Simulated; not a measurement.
**CHOSi (doublet): correlated methods under varied settings at a displaced geometry (v2)**

What do other methods and options give for CHOSi (doublet) at this geometry, and how long do they take?

Computed with an electronic-structure code, Gaussian basis. Level: the settings change from run to run.

25 further runs of the same task are left out: 15 that didn't finish, 10 set aside as unsound or not needed. Runs told in other sessions of the task aren't counted.

## 1. The geometry

The geometry is a PBE0/def2-TZVP stationary point (not a proven minimum) with its atoms shifted at random (size 0.100 Å).

4 atoms, charge 0, spin multiplicity 2.

Atoms are counted from 1 here; the program's logs count them from 0.

Bond lengths: C1–Si2 1.732 Å, C1–H4 1.054 Å, Si2–O3 1.527 Å. Angles: Si2–C1–H4 126.1°, C1–Si2–O3 153.6°.

## 2. BCCD(T) on UHF/cc-pVDZ

File in.yaml:

```yaml
crystal:
  periodic: [false, false, false]
  atoms:
    - {symbol: C, position_ang: [0.105909, -0.248476, 1.697353]}
    - {symbol: Si, position_ang: [-0.058965, 0.165477, 0.023365]}
    - {symbol: O, position_ang: [0.017655, -0.130798, -1.473150]}
    - {symbol: H, position_ang: [0.100764, 0.426177, 2.507002]}
basis:
  gaussian: {orbitals: cc-pVDZ}
magnetization: {spin_polarized: true, initial_magnetization: 1}
correlation: {method: bccd_t, electrons: valence, diis_vectors: 4}
accuracy: high
```

Started as:

```console
dft run in.yaml --threads 1 --pin off --events-out ev --progress --plain --max-ram 2393MiB
```

Standard output, shortened:

```text
Functional definition: HF
  name "HF"
  cite "Fock, Z. Phys. 61, 126 (1930) doi:10.1007/BF01340294"
  parent pbe
[...]
1043 factors; integrals over basis functions are off by at most 3.2e-9 eV
[...]
mean field -10941.99681737 eV, -402.1109662865 hartree, gradient 1.7e-8 eV, S^2 1.330484; 18 other end points of the search recorded, 0 dependent functions left out
determinant -10941.99681737 eV, -402.1109662865 hartree, with singles and doubles -10952.69043114 eV, -402.5039493441 hartree
determinant -10941.67802365 eV, -402.0992508336 hartree, with singles and doubles -10952.69251704 eV, -402.5040259997 hartree
[...]
determinant -10941.99681737 eV, -402.1109662865 hartree, with singles and doubles -10952.76933193 eV, -402.5068488948 hartree
determinant -10941.67802365 eV, -402.0992508336 hartree, with singles and doubles -10952.74651759 eV, -402.5060104831 hartree
7 core orbitals not correlated: weight in the atoms' cores, before any rotation towards them, 1.000 or more for the frozen orbitals, at most 0.000 for the correlated occupied ones
reference -10941.67802365 eV, -402.0992508336 hartree; 8, 7 occupied and 36, 37 virtual orbitals, 1043 factors
second order -10.20503919 eV of doubles, -0.00000000 eV of singles
cycle   1  -10.96579355 eV  change    1.0e-1 eV  update   6.2e-2
[...]
cycle  53  -11.03636128 eV  change  -1.9e-10 eV  update  5.1e-10
perturbative correction -0.58904229 eV, -0.0216469049 hartree
Total energy: -10953.30342723 eV, -402.5264765348 hartree
```

It took 44 s on 1 thread of Intel Xeon Platinum 8375C at 2.90GHz, shared host; peak memory 0.29 GiB.

From the report: ⟨S²⟩ of the determinant 1.070 (pure doublet: 0.75); correlation -11.6254 eV; largest double amplitude 0.12.

(Part 1 of 3 ends here.)
